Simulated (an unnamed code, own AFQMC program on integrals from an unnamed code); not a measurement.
# C₄H₃ClS (singlet): quantum Monte Carlo beside coupled cluster, def2-SVP

How near does AFQMC come to the top of the ladder for C₄H₃ClS (singlet)?

Program: unnamed code, Gaussian basis, and an in-house AFQMC program on its integrals; all values are calculated. Level of theory: def2-SVP, frozen cores. These are calculated values, not measurements.

To be run: CCSD(T) on RHF; PBE (unrestricted); CCSD(T) on RHF; r2SCAN (unrestricted); PBE0 (unrestricted); B3LYP (unrestricted); CCSD(T) on RHF; wB97M-V (unrestricted); PBE (unrestricted); r2SCAN (unrestricted); B2PLYP (unrestricted); PBE0 (unrestricted); B3LYP (unrestricted); wB97M-V (unrestricted); B2PLYP (unrestricted); Phaseless AFQMC, CISD trial on RHF; UHF; CCSD(T) on UHF.

4 further runs of the same task are left out: 4 that didn't finish.

## 1. The system

The geometry is a PBE0/def2-SVP stationary point (not a proven minimum).

9 atoms, charge 0, spin multiplicity 1.

Atoms are counted from 1 here; the program's logs count them from 0.

Bond lengths: Cl1–C2 1.723 Å, C2–C3 1.425 Å, C2–C6 1.371 Å, C3–C4 1.368 Å, C3–H7 1.090 Å, C4–S5 1.716 Å, C4–H8 1.089 Å, S5–C6 1.715 Å, C6–H9 1.088 Å. Angles: Cl1–C2–C3 122.8°, Cl1–C2–C6 123.7°, C3–C2–C6 113.5°, C2–C3–C4 111.5°, C2–C3–H7 123.7°, C4–C3–H7 124.7°, C3–C4–S5 112.0°, C3–C4–H8 127.9°, S5–C4–H8 120.1°, C4–S5–C6 92.3°, C2–C6–S5 110.7°, C2–C6–H9 127.8°, S5–C6–H9 121.5°.

## 2. CCSD(T) on RHF

Contents of in.yaml:

```yaml
crystal:
  periodic: [false, false, false]
  atoms:
    - {symbol: Cl, position_ang: [0.421975, 0.263971, 2.577008]}
    - {symbol: C, position_ang: [0.070393, 0.199404, 0.891241]}
    - {symbol: C, position_ang: [0.605454, -0.801108, 0.028803]}
    - {symbol: C, position_ang: [0.176765, -0.634315, -1.259433]}
    - {symbol: S, position_ang: [-0.863283, 0.721580, -1.419388]}
    - {symbol: C, position_ang: [-0.744260, 1.096171, 0.250374]}
    - {symbol: H, position_ang: [1.272133, -1.595601, 0.363574]}
    - {symbol: H, position_ang: [0.419596, -1.242288, -2.130118]}
    - {symbol: H, position_ang: [-1.270273, 1.945885, 0.680839]}
basis:
  gaussian: {orbitals: def2-SVP}
magnetization: {spin_polarized: false}
correlation: {method: ccsd_t, electrons: outside_noble_gas, hamiltonian_folder: ham}
```

On the command line:

```console
> dft run in.yaml --threads 1 --pin off --events-out ev --progress --plain --max-ram 16896MiB --backend cuda --devices 0, --max-vram 18GiB
```

What it wrote:

```text
Functional definition: HF
  name "HF"
  cite "Fock, Z. Phys. 61, 126 (1930) doi:10.1007/BF01340294"
  parent pbe
  exchange = exact_x
  correlation = 0
1061 factors; integrals over basis functions are off by at most 1.3e-3 eV
mean field evaluation 1: about -27476.5365 eV, gradient 2.6e1 eV
mean field evaluation 2: about -27476.5511 eV, gradient 2.6e1 eV
mean field evaluation 4: about -27478.8794 eV, gradient 3.9e0 eV
mean field evaluation 8: about -27478.9425 eV, gradient 1.5e-1 eV
mean field evaluation 16: about -27478.9229 eV, gradient 1.1e0 eV
mean field -27478.94277603 eV, -1009.8325211226 hartree, gradient 2.3e-6 eV, S^2 0.000000; 0 other end points of the search recorded, 0 dependent functions left out; unrestricted orbitals would lower it
14 core orbitals not correlated: weight in the atoms' cores, before any rotation towards them, 1.000 or more for the frozen orbitals, at most 0.000 for the correlated occupied ones
reference -27478.94277603 eV, -1009.8325211226 hartree; 16, 16 occupied and 77, 77 virtual orbitals, 1061 factors
second order -21.47705509 eV of doubles, -0.00000000 eV of singles
cycle   1  -21.76437672 eV  change   -2.9e-1 eV  update   1.2e-1
cycle   2  -22.36646935 eV  change   -6.0e-1 eV  update   3.5e-2
cycle   3  -22.50352542 eV  change   -1.4e-1 eV  update   1.6e-2
cycle   4  -22.50090489 eV  change    2.6e-3 eV  update   4.2e-3
cycle   5  -22.50281373 eV  change   -1.9e-3 eV  update   1.9e-3
cycle   6  -22.50297699 eV  change   -1.6e-4 eV  update   5.7e-4
cycle   7  -22.50270185 eV  change    2.8e-4 eV  update   3.1e-4
cycle   8  -22.50272566 eV  change   -2.4e-5 eV  update   1.4e-4
cycle   9  -22.50272191 eV  change    3.8e-6 eV  update   4.8e-5
cycle  10  -22.50270075 eV  change    2.1e-5 eV  update   1.3e-5
perturbative correction -0.94582355 eV, -0.0347583743 hartree
Total energy: -27502.39130032 eV, -1010.6942384965 hartree
```

It took 2.6 s on 1 × NVIDIA H100 80GB HBM3 with 1 thread of AMD EPYC 7R13 (Zen 3), shared host; peak host memory 0.8 GiB.

From the report: correlation -23.4485 eV; T1 0.012; largest double amplitude 0.08.

This run also writes the integrals to the folder ham.

## 3. PBE (unrestricted)

in.yaml, as its differences from that of step 2:

```diff
@@ -14,3 +14,4 @@
   gaussian: {orbitals: def2-SVP}
-magnetization: {spin_polarized: false}
-correlation: {method: ccsd_t, electrons: outside_noble_gas, hamiltonian_folder: ham}
+magnetization: {spin_polarized: true, initial_magnetization: 0}
+hamiltonian: {xc: {name: PBE}}
+output: {orbitals: {seedname: orbitals}}
```

On the command line:

```console
> dft run in.yaml --threads 1 --pin off --events-out ev --progress --plain --max-ram 5632MiB --backend cpu
```

What it wrote:

```text
Functional definition: PBE
  name "PBE"
  cite "Perdew, Burke & Ernzerhof, Phys. Rev. Lett. 77, 3865 (1996) doi:10.1103/PhysRevLett.77.3865"
  parent pbe
  parameter kappa = 0.804
  parameter beta = 0.06672455060314922
  exchange = pbe_x(kappa = kappa, mu = beta*pi^2/3)
  correlation = pbe_c(beta = beta)
1206 factors; their error is unknown
mean field evaluation 1: about -27514.0196 eV, gradient 5.3e1 eV
mean field evaluation 2: about -27471.2696 eV, gradient 1.0e2 eV
mean field evaluation 4: about -27527.4649 eV, gradient 1.7e1 eV
mean field evaluation 8: about -27529.0585 eV, gradient 1.7e-1 eV
mean field evaluation 16: about -27528.9818 eV, gradient 7.3e-4 eV
mean field -27528.98176270 eV, -1011.6714199651 hartree, gradient 2.6e-5 eV, S^2 0.000000; 0 other end points of the search recorded, 0 dependent functions left out
reference -27528.98179140 eV, -1011.6714210200 hartree; 30, 30 occupied and 77, 77 virtual orbitals, 1206 factors
Total energy: -27528.98179140 eV, -1011.6714210200 hartree
```

It took 3.9 s on 1 thread of AMD EPYC 7R13 (Zen 3), shared host; peak memory 0.74 GiB.

From the report: ⟨S²⟩ of the determinant 0.000 (pure singlet: 0.00).

## 4. CCSD(T) on RHF

in.yaml, as its differences from that of step 3:

```diff
@@ -13,5 +13,4 @@
 basis:
-  gaussian: {orbitals: def2-SVP}
-magnetization: {spin_polarized: true, initial_magnetization: 0}
-hamiltonian: {xc: {name: PBE}}
-output: {orbitals: {seedname: orbitals}}
+  gaussian: {orbitals: def2-TZVPP}
+magnetization: {spin_polarized: false}
+correlation: {method: ccsd_t, electrons: outside_noble_gas}
```

On the command line:

```console
> dft run in.yaml --threads 1 --pin off --events-out ev --progress --plain --max-ram 16896MiB --backend cuda --devices 0, --max-vram 18GiB
```

What it wrote (excerpt; [...] marks lines left out):

```text
Functional definition: HF
  name "HF"
  cite "Fock, Z. Phys. 61, 126 (1930) doi:10.1007/BF01340294"
  parent pbe
[...]
1508 factors; integrals over basis functions are off by at most 8.6e-4 eV
[...]
mean field -27491.78724476 eV, -1010.3045466423 hartree, gradient 6.9e-6 eV, S^2 0.000000; 0 other end points of the search recorded, 0 dependent functions left out; unrestricted orbitals would lower it
14 core orbitals not correlated: weight in the atoms' cores, before any rotation towards them, 1.000 or more for the frozen orbitals, at most 0.000 for the correlated occupied ones
reference -27491.78724476 eV, -1010.3045466423 hartree; 16, 16 occupied and 220, 220 virtual orbitals, 1508 factors
second order -27.10331198 eV of doubles, -0.00000000 eV of singles
cycle   1  -27.03724172 eV  change    6.6e-2 eV  update   1.3e-1
[...]
cycle  10  -27.93934311 eV  change    2.8e-5 eV  update   1.9e-5
perturbative correction -1.54995081 eV, -0.0569596418 hartree
Total energy: -27521.27653869 eV, -1011.3882582056 hartree
```

It took 4 s on 1 × NVIDIA H100 80GB HBM3 with 1 thread of AMD EPYC 7R13 (Zen 3), shared host; peak host memory 0.83 GiB.

From the report: correlation -29.4893 eV; T1 0.012; largest double amplitude 0.07.

## 5. r2SCAN (unrestricted)

in.yaml, as its differences from that of step 4:

```diff
@@ -13,4 +13,4 @@
 basis:
-  gaussian: {orbitals: def2-TZVPP}
-magnetization: {spin_polarized: false}
-correlation: {method: ccsd_t, electrons: outside_noble_gas}
+  gaussian: {orbitals: def2-SVP}
+magnetization: {spin_polarized: true, initial_magnetization: 0}
+hamiltonian: {xc: {name: r2SCAN}}
```

On the command line:

```console
> dft run in.yaml --threads 1 --pin off --events-out ev --progress --plain --max-ram 5632MiB --backend cpu
```

What it wrote:

```text
Functional definition: r2SCAN
  name "r2SCAN"
  cite "Furness, Kaplan, Ning, Perdew & Sun, J. Phys. Chem. Lett. 11, 8208 (2020) doi:10.1021/acs.jpclett.0c02405"
  cite "Furness, Kaplan, Ning, Perdew & Sun, J. Phys. Chem. Lett. 11, 9248 (2020) doi:10.1021/acs.jpclett.0c03077"
  parent r2scan
  parameter k0 = 0.174
  parameter k1 = 0.065
  parameter a1 = 4.9479
  exchange = r2scan_x(k0 = k0, k1 = k1, a1 = a1)
  correlation = r2scan_c
1206 factors; their error is unknown
mean field evaluation 1: about -27528.6766 eV, gradient 4.7e1 eV
mean field evaluation 2: about -27503.5582 eV, gradient 8.2e1 eV
mean field evaluation 4: about -27539.4979 eV, gradient 1.1e1 eV
mean field evaluation 8: about -27540.0737 eV, gradient 2.0e-1 eV
mean field evaluation 16: about -27540.0739 eV, gradient 1.5e-4 eV
mean field -27540.07387001 eV, -1012.0790473902 hartree, gradient 1.0e-5 eV, S^2 0.000000; 0 other end points of the search recorded, 0 dependent functions left out
reference -27540.07387825 eV, -1012.0790476930 hartree; 30, 30 occupied and 77, 77 virtual orbitals, 1206 factors
Total energy: -27540.07387825 eV, -1012.0790476930 hartree
```

Run time: 9.5 s. Hardware: 1 thread of AMD EPYC 7R13 (Zen 3), shared host; peak memory 0.74 GiB.

From the report: ⟨S²⟩ of the determinant 0.000 (pure singlet: 0.00).

## 6. PBE0 (unrestricted)

in.yaml, as its differences from that of step 5:

```diff
@@ -15,2 +15,3 @@
 magnetization: {spin_polarized: true, initial_magnetization: 0}
-hamiltonian: {xc: {name: r2SCAN}}
+hamiltonian: {xc: {name: PBE0}}
+output: {orbitals: {seedname: orbitals}}
```

Same command.

What it wrote:

```text
Functional definition: PBE0
  name "PBE0"
  cite "Adamo & Barone, J. Chem. Phys. 110, 6158 (1999) doi:10.1063/1.478522"
  cite "Perdew, Burke & Ernzerhof, Phys. Rev. Lett. 77, 3865 (1996) doi:10.1103/PhysRevLett.77.3865"
  parent pbe
  parameter a = 0.25
  parameter kappa = 0.804
  parameter beta = 0.06672455060314922
  exchange = (1 - a)*pbe_x(kappa = kappa, mu = beta*pi^2/3) + a*exact_x
  correlation = pbe_c(beta = beta)
1061 factors; integrals over basis functions are off by at most 1.3e-3 eV
mean field evaluation 1: about -27523.6732 eV, gradient 3.8e1 eV
mean field evaluation 2: about -27515.3099 eV, gradient 5.4e1 eV
mean field evaluation 4: about -27530.8587 eV, gradient 4.8e0 eV
mean field evaluation 8: about -27531.2019 eV, gradient 2.7e-1 eV
mean field evaluation 16: about -27531.2023 eV, gradient 1.2e-4 eV
mean field -27531.20227460 eV, -1011.7530222723 hartree, gradient 3.6e-5 eV, S^2 0.000000; 0 other end points of the search recorded, 0 dependent functions left out
reference -27531.20229663 eV, -1011.7530230820 hartree; 30, 30 occupied and 77, 77 virtual orbitals, 1061 factors
Total energy: -27531.20229663 eV, -1011.7530230820 hartree
```

Wall time 6 s (1 thread of AMD EPYC 7R13 (Zen 3), shared host); peak memory 0.74 GiB.

From the report: ⟨S²⟩ of the determinant 0.000 (pure singlet: 0.00).

## 7. B3LYP (unrestricted)

in.yaml, as its differences from that of step 6:

```diff
@@ -15,3 +15,2 @@
 magnetization: {spin_polarized: true, initial_magnetization: 0}
-hamiltonian: {xc: {name: PBE0}}
-output: {orbitals: {seedname: orbitals}}
+hamiltonian: {xc: {name: B3LYP}}
```

Launched as before.

What it wrote (excerpt; [...] marks lines left out):

```text
Functional definition: B3LYP
  name "B3LYP"
  cite "Stephens, Devlin, Chabalowski & Frisch, J. Phys. Chem. 98, 11623 (1994) doi:10.1021/j100096a001"
  cite "Becke, Phys. Rev. A 38, 3098 (1988) doi:10.1103/PhysRevA.38.3098"
  cite "Lee, Yang & Parr, Phys. Rev. B 37, 785 (1988) doi:10.1103/PhysRevB.37.785"
  cite "Vosko, Wilk & Nusair, Can. J. Phys. 58, 1200 (1980) doi:10.1139/p80-159"
[...]
1061 factors; integrals over basis functions are off by at most 1.3e-3 eV
[...]
mean field -27544.70290573 eV, -1012.2491613153 hartree, gradient 8.6e-6 eV, S^2 0.000000; 0 other end points of the search recorded, 0 dependent functions left out
reference -27544.70313187 eV, -1012.2491696260 hartree; 30, 30 occupied and 77, 77 virtual orbitals, 1061 factors
Total energy: -27544.70313187 eV, -1012.2491696260 hartree
```

Wall time 4.9 s (1 thread of AMD EPYC 7R13 (Zen 3), shared host); peak memory 0.74 GiB.

From the report: ⟨S²⟩ of the determinant 0.000 (pure singlet: 0.00).

## 8. CCSD(T) on RHF

in.yaml, as its differences from that of step 7:

```diff
@@ -13,4 +13,4 @@
 basis:
-  gaussian: {orbitals: def2-SVP}
-magnetization: {spin_polarized: true, initial_magnetization: 0}
-hamiltonian: {xc: {name: B3LYP}}
+  gaussian: {orbitals: "def2-QZVPP.json"}
+magnetization: {spin_polarized: false}
+correlation: {method: ccsd_t, electrons: outside_noble_gas}
```

On the command line:

```console
> dft run in.yaml --threads 1 --pin off --events-out ev --progress --plain --max-ram 16896MiB --backend cuda --devices 0, --max-vram 18GiB
```

What it wrote (excerpt; [...] marks lines left out):

```text
Functional definition: HF
  name "HF"
  cite "Fock, Z. Phys. 61, 126 (1930) doi:10.1007/BF01340294"
  parent pbe
[...]
2764 factors; integrals over basis functions are off by at most 7.5e-4 eV
[...]
mean field -27492.60859844 eV, -1010.3347308333 hartree, gradient 4.9e-6 eV, S^2 0.000000; 0 other end points of the search recorded, 0 dependent functions left out; unrestricted orbitals would lower it
14 core orbitals not correlated: weight in the atoms' cores, before any rotation towards them, 1.000 or more for the frozen orbitals, at most 0.000 for the correlated occupied ones
reference -27492.60859844 eV, -1010.3347308333 hartree; 16, 16 occupied and 428, 428 virtual orbitals, 2764 factors
second order -29.13833005 eV of doubles, -0.00000000 eV of singles
cycle   1  -28.73608557 eV  change    4.0e-1 eV  update   1.3e-1
[...]
cycle  10  -29.67176492 eV  change    1.8e-5 eV  update   2.0e-5
perturbative correction -1.72050215 eV, -0.0632272876 hartree
Total energy: -27524.00086550 eV, -1011.4883753694 hartree
```

It took 35 s on 1 × NVIDIA H100 80GB HBM3 with 1 thread of AMD EPYC 7R13 (Zen 3), shared host; peak host memory 2.5 GiB.

From the report: correlation -31.3923 eV; T1 0.012; largest double amplitude 0.06.

## 9. wB97M-V (unrestricted)

in.yaml, as its differences from that of step 8:

```diff
@@ -13,4 +13,5 @@
 basis:
-  gaussian: {orbitals: "def2-QZVPP.json"}
-magnetization: {spin_polarized: false}
-correlation: {method: ccsd_t, electrons: outside_noble_gas}
+  gaussian: {orbitals: def2-SVP}
+magnetization: {spin_polarized: true, initial_magnetization: 0}
+hamiltonian: {xc: {name: wB97M-V}}
+output: {orbitals: {seedname: orbitals}}
```

On the command line:

```console
> dft run in.yaml --threads 1 --pin off --events-out ev --progress --plain --max-ram 5632MiB --backend cpu
```

What it wrote (excerpt; [...] marks lines left out):

```text
Functional definition: wB97M-V
  name "wB97M-V"
  cite "Mardirossian & Head-Gordon, J. Chem. Phys. 144, 214110 (2016) doi:10.1063/1.4952647"
  cite "Becke, J. Chem. Phys. 107, 8554 (1997) doi:10.1063/1.475007"
  cite "Vydrov & Van Voorhis, J. Chem. Phys. 133, 244103 (2010) doi:10.1063/1.3521275"
  # Of w^i u^j: cxij and so on, Table III.
[...]
  gx(w, u) = 1 - cx + cx01*u + cx10*w
  gss(w, u) = css00 + css04*u^4 + css10*w + css20*w^2 + css43*w^4*u^3
  gos(w, u) = cos00 + cos10*w + (cos20 + cos21*u)*w^2 + (cos60 + cos61*u)*w^6
[...]
      + integral(e_c_pw_mod_opposite_spin*gos(b97_w_opposite, b97_u_opposite)) + vv10(b, c)
1061 factors; integrals over basis functions are off by at most 1.3e-3 eV
266 factors; integrals over basis functions are off by at most 8.0e-6 eV
[...]
mean field -27541.23445656 eV, -1012.1216981593 hartree, gradient 3.1e-5 eV, S^2 0.000000; 0 other end points of the search recorded, 0 dependent functions left out
reference -27541.23449027 eV, -1012.1216993982 hartree; 30, 30 occupied and 77, 77 virtual orbitals, 1061 factors
Total energy: -27541.23449027 eV, -1012.1216993982 hartree
```

Wall time 19 s (1 thread of AMD EPYC 7R13 (Zen 3), shared host); peak memory 0.74 GiB.

From the report: ⟨S²⟩ of the determinant 0.000 (pure singlet: 0.00).

## 10. PBE (unrestricted)

in.yaml, as its differences from that of step 9:

```diff
@@ -13,5 +13,5 @@
 basis:
-  gaussian: {orbitals: def2-SVP}
+  gaussian: {orbitals: def2-TZVP}
 magnetization: {spin_polarized: true, initial_magnetization: 0}
-hamiltonian: {xc: {name: wB97M-V}}
+hamiltonian: {xc: {name: PBE}}
 output: {orbitals: {seedname: orbitals}}
```

On the command line:

```console
> dft run in.yaml --threads 1 --pin off --events-out ev --progress --plain --max-ram 16896MiB --backend cuda --devices 0, --max-vram 18GiB
```

What it wrote:

```text
Functional definition: PBE
  name "PBE"
  cite "Perdew, Burke & Ernzerhof, Phys. Rev. Lett. 77, 3865 (1996) doi:10.1103/PhysRevLett.77.3865"
  parent pbe
  parameter kappa = 0.804
  parameter beta = 0.06672455060314922
  exchange = pbe_x(kappa = kappa, mu = beta*pi^2/3)
  correlation = pbe_c(beta = beta)
1369 factors; their error is unknown
mean field evaluation 1: about -27520.2757 eV, gradient 6.7e1 eV
mean field evaluation 2: about -27418.9130 eV, gradient 1.5e2 eV
mean field evaluation 4: about -27537.1938 eV, gradient 3.0e1 eV
mean field evaluation 8: about -27541.8018 eV, gradient 3.0e-1 eV
mean field evaluation 16: about -27541.7662 eV, gradient 5.9e-4 eV
mean field -27541.76620278 eV, -1012.1412394726 hartree, gradient 5.8e-6 eV, S^2 0.000000; 0 other end points of the search recorded, 0 dependent functions left out
reference -27541.76623927 eV, -1012.1412408134 hartree; 30, 30 occupied and 186, 186 virtual orbitals, 1369 factors
Total energy: -27541.76623927 eV, -1012.1412408134 hartree
```

Run time: 3.2 s. Hardware: 1 × NVIDIA H100 80GB HBM3 with 1 thread of AMD EPYC 7R13 (Zen 3), shared host; peak host memory 0.86 GiB.

From the report: ⟨S²⟩ of the determinant 0.000 (pure singlet: 0.00).

## 11. r2SCAN (unrestricted)

in.yaml, as its differences from that of step 10:

```diff
@@ -15,3 +15,2 @@
 magnetization: {spin_polarized: true, initial_magnetization: 0}
-hamiltonian: {xc: {name: PBE}}
-output: {orbitals: {seedname: orbitals}}
+hamiltonian: {xc: {name: r2SCAN}}
```

Launched as before.

What it wrote:

```text
Functional definition: r2SCAN
  name "r2SCAN"
  cite "Furness, Kaplan, Ning, Perdew & Sun, J. Phys. Chem. Lett. 11, 8208 (2020) doi:10.1021/acs.jpclett.0c02405"
  cite "Furness, Kaplan, Ning, Perdew & Sun, J. Phys. Chem. Lett. 11, 9248 (2020) doi:10.1021/acs.jpclett.0c03077"
  parent r2scan
  parameter k0 = 0.174
  parameter k1 = 0.065
  parameter a1 = 4.9479
  exchange = r2scan_x(k0 = k0, k1 = k1, a1 = a1)
  correlation = r2scan_c
1369 factors; their error is unknown
mean field evaluation 1: about -27535.9621 eV, gradient 5.9e1 eV
mean field evaluation 2: about -27480.6528 eV, gradient 1.2e2 eV
mean field evaluation 4: about -27550.9873 eV, gradient 1.9e1 eV
mean field evaluation 8: about -27552.8366 eV, gradient 1.8e-1 eV
mean field evaluation 16: about -27552.8073 eV, gradient 3.3e-3 eV
mean field -27552.80726757 eV, -1012.5469911197 hartree, gradient 5.6e-5 eV, S^2 0.000000; 0 other end points of the search recorded, 0 dependent functions left out
reference -27552.80727947 eV, -1012.5469915571 hartree; 30, 30 occupied and 186, 186 virtual orbitals, 1369 factors
Total energy: -27552.80727947 eV, -1012.5469915571 hartree
```

It took 4.3 s on 1 × NVIDIA H100 80GB HBM3 with 1 thread of AMD EPYC 7R13 (Zen 3), shared host; peak host memory 0.91 GiB.

From the report: ⟨S²⟩ of the determinant 0.000 (pure singlet: 0.00).

## 12. B2PLYP (unrestricted)

in.yaml, as its differences from that of step 11:

```diff
@@ -13,4 +13,5 @@
 basis:
-  gaussian: {orbitals: def2-TZVP}
+  gaussian: {orbitals: def2-SVP}
 magnetization: {spin_polarized: true, initial_magnetization: 0}
-hamiltonian: {xc: {name: r2SCAN}}
+hamiltonian: {xc: {name: B2PLYP}}
+correlation: {electrons: outside_noble_gas}
```

On the command line:

```console
> dft run in.yaml --threads 1 --pin off --events-out ev --progress --plain --max-ram 5632MiB --backend cpu
```

What it wrote (excerpt; [...] marks lines left out):

```text
Functional definition: B2PLYP
  name "B2PLYP"
  cite "Grimme, J. Chem. Phys. 124, 034108 (2006) doi:10.1063/1.2148954"
  cite "Becke, Phys. Rev. A 38, 3098 (1988) doi:10.1103/PhysRevA.38.3098"
  cite "Lee, Yang & Parr, Phys. Rev. B 37, 785 (1988) doi:10.1103/PhysRevB.37.785"
[...]
1061 factors; integrals over basis functions are off by at most 1.3e-3 eV
[...]
mean field -27524.33599054 eV, -1011.5006909875 hartree, gradient 1.8e-6 eV, S^2 0.000000; 2 other end points of the search recorded, 0 dependent functions left out
14 core orbitals not correlated: weight in the atoms' cores, before any rotation towards them, 1.000 or more for the frozen orbitals, at most 0.000 for the correlated occupied ones
reference -27524.33613831 eV, -1011.5006964177 hartree; 16, 16 occupied and 77, 77 virtual orbitals, 1061 factors
second order -26.60082011 eV of doubles, -0.00000000 eV of singles
Total energy: -27531.51835974 eV, -1011.7646381869 hartree
```

Run time: 8.5 s. Hardware: 1 thread of AMD EPYC 7R13 (Zen 3), shared host; peak memory 0.74 GiB.

From the report: ⟨S²⟩ of the determinant 0.000 (pure singlet: 0.00).

[end of part 1 of 2]
